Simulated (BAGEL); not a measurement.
**B3LYP/6-31G(d) (density fitting with cc-pvqz-jkfit, spherical functions) run of HNO (nitroxyl)**

Aim: the energy change on altering one bond length of HNO (nitroxyl) at B3LYP/6-31G* (density fitting with cc-pvqz-jkfit, spherical functions), from 2 runs. 

Program for the calculation: BAGEL 1.2.2.

**What was measured.**

From NIST CCCBDB, for the gas: dipole moment 1.67 D.

How close the calculation comes is told below.

## Step 1: The structure to begin with

HNO: 3 atoms, total charge 0, spin state singlet. SMILES: `N=O`. The coordinates come from a PBE0-D4/def2-TZVP relaxation.

Bond lengths: N1–O2 1.190 Å, N1–H3 1.063 Å. Angles: O2–N1–H3 108.9°.

## Step 2: The energy at B3LYP/6-31G(d) (density fitting with cc-pvqz-jkfit, spherical functions)

Input file calc.json:

```json
{ "bagel" : [

{
  "title" : "molecule",
  "basis" : "6-31gs.json",
  "df_basis" : "cc-pvqz-jkfit",
  "angstrom" : true,
  "geometry" : [
    { "atom" : "N", "xyz" : [      -0.283700,       0.312790,      -0.117160 ] },
    { "atom" : "O", "xyz" : [       0.755300,       0.397200,       0.456500 ] },
    { "atom" : "H", "xyz" : [      -0.471600,      -0.709980,      -0.339350 ] }
  ]
},

{
  "title" : "ks",
  "xc_func" : "b3lyp"
},

{
  "title" : "print",
  "file" : "orbitals.molden",
  "orbitals" : true
}

]}
```

The basis set 6-31G* is read from a file made from the Basis Set Exchange's data (not shown).

Command:

```bash
$ BAGEL_NUM_THREADS=1 BAGEL calc.json > calc.out
```

Output:

```text
* using 1 threads per process

  ===============================================================
  ===============================================================

  *** Geometry ***

  { "atom" : "N", "xyz" : [     -0.536115,      0.591087,     -0.221400 ] },
  { "atom" : "O", "xyz" : [      1.427310,      0.750599,      0.862660 ] },
  { "atom" : "H", "xyz" : [     -0.891195,     -1.341668,     -0.641279 ] },

  Number of auxiliary basis functions:      263

  Since a DF basis is specified, we compute 2- and 3-index integrals:
    o Being stored without compression. Storage requirement is 0.002 GB

  Number of basis functions:       30
  Number of electrons      :       16

    * METHOD: MOLECULE                             0.04

  *** Kohn-Sham DFT ***

    * Removing 3608 points whose weight is below 1.00e-10
    * Grid points: 41110

  === Nuclear Repulsion ===
    30.6971917102

       - DIIS with orbital gradients will be used.

  === KS iteration (b3lyp / 6-31gs.json) ===
      0       -119.31255720          0.21782938           0.04
      1       -115.21567962          0.33959896           0.04
      2       -116.26973554          0.25590581           0.03
      3       -127.26181910          0.20771226           0.03
      4       -130.38681896          0.03342489           0.03
      5       -130.30654534          0.05442932           0.03
      6       -130.36480821          0.04329588           0.03
      7       -130.42983000          0.02525007           0.03
      8       -130.46412687          0.00288000           0.03
      9       -130.46452789          0.00017974           0.03
     10       -130.46453065          0.00005150           0.03
     11       -130.46453077          0.00001077           0.03
     12       -130.46453078          0.00000318           0.03
     13       -130.46453078          0.00000031           0.03
     14       -130.46453078          0.00000002           0.03
     15       -130.46453078          0.00000000           0.03
    * SCF iteration converged.

    * Permanent dipole moment:
           (    0.229636,     0.563228,     0.190811) a.u.

    * METHOD: KS                                   0.60

    * METHOD: PRINT                                0.00

  ===============================================================
```

It took 0.76 s on 1 thread of Arm Neoverse V1, shared host.

## Step 3: The distorted shape at the same level

Input file input.json:

```json
{ "bagel" : [

{
  "title" : "molecule",
  "basis" : "6-31gs.json",
  "df_basis" : "cc-pvqz-jkfit",
  "angstrom" : "true",
  "geometry" : [
    { "atom" : "N", "xyz" : [   -0.227324,    0.619652,   -0.050496 ] },
    { "atom" : "O", "xyz" : [    0.811676,    0.704062,    0.523164 ] },
    { "atom" : "H", "xyz" : [   -0.471600,   -0.709980,   -0.339350 ] }
  ]
},
{
  "title" : "ks",
  "xc_func" : "b3lyp"
},
{
  "title" : "print",
  "file" : "orbitals.molden",
  "orbitals" : "true"
}

]}
```

The basis set 6-31G* is read from a file made from the Basis Set Exchange's data (not shown).

Command:

```bash
$ BAGEL_NUM_THREADS=1 BAGEL input.json > input.out
```

Output:

```text
* using 1 threads per process

  ===============================================================
  ===============================================================

  *** Geometry ***

  { "atom" : "N", "xyz" : [     -0.429580,      1.170973,     -0.095424 ] },
  { "atom" : "O", "xyz" : [      1.533845,      1.330484,      0.988637 ] },
  { "atom" : "H", "xyz" : [     -0.891195,     -1.341668,     -0.641279 ] },

  Number of auxiliary basis functions:      263

  Since a DF basis is specified, we compute 2- and 3-index integrals:
    o Being stored without compression. Storage requirement is 0.002 GB

  Number of basis functions:       30
  Number of electrons      :       16

    * METHOD: MOLECULE                             0.04

  *** Kohn-Sham DFT ***

    * Removing 3268 points whose weight is below 1.00e-10
    * Grid points: 41450

  === Nuclear Repulsion ===
    29.6057117675

       - DIIS with orbital gradients will be used.

  === KS iteration (b3lyp / 6-31gs.json) ===
      0       -119.25881202          0.20927908           0.04
      1       -113.68211955          0.30767479           0.04
      2       -116.73352605          0.24146318           0.03
      3       -127.40435004          0.19166119           0.03
      4       -130.36944294          0.02947130           0.03
      5       -130.37012062          0.03740737           0.03
      6       -130.38026355          0.03481251           0.03
      7       -130.41446257          0.02303729           0.03
      8       -130.44119732          0.00370173           0.03
      9       -130.44190263          0.00019820           0.03
     10       -130.44190519          0.00003698           0.03
     11       -130.44190528          0.00000810           0.03
     12       -130.44190529          0.00000362           0.03
     13       -130.44190529          0.00000046           0.03
     14       -130.44190529          0.00000033           0.03
     15       -130.44190529          0.00000031           0.03
     16       -130.44190529          0.00000004           0.03
     17       -130.44190529          0.00000001           0.03
     18       -130.44190529          0.00000000           0.03
    * SCF iteration converged.

    * Permanent dipole moment:
           (    0.088126,     0.244675,     0.076578) a.u.

    * METHOD: KS                                   0.71

    * METHOD: PRINT                                0.00

  ===============================================================
```

Run time: 0.87 s. Hardware: 1 thread of Arm Neoverse V1, shared host.

## Step 4: Results

At B3LYP/6-31G* (density fitting with cc-pvqz-jkfit, spherical functions):

| quantity | value |
| --- | --- |
| first shape: total energy | -130.46453 Eh |
| first shape: dipole moment | 1.62 D |
| first shape: HOMO energy | -6.48 eV |
| first shape: LUMO energy | -2.69 eV |
| first shape: HOMO–LUMO gap | 3.78 eV |
| distorted shape: total energy | -130.44191 Eh |
| distorted shape: dipole moment | 0.69 D |
| distorted shape: HOMO energy | -6.78 eV |
| distorted shape: LUMO energy | -3.05 eV |
| distorted shape: HOMO–LUMO gap | 3.73 eV |
| energy change with the N1–H3 bond stretched from 1.063 to 1.382 Å | 0.616 eV |

**Reading.** With the N1–H3 bond stretched from 1.063 to 1.382 Å the energy rises by 0.62 eV (59.4 kJ/mol). The first shape isn't relaxed at this level, so the change isn't measured from a minimum. Experiment gives 1.67 D for the dipole moment (NIST CCCBDB), so the computed value is 0.05 D (3.0 %) too low.
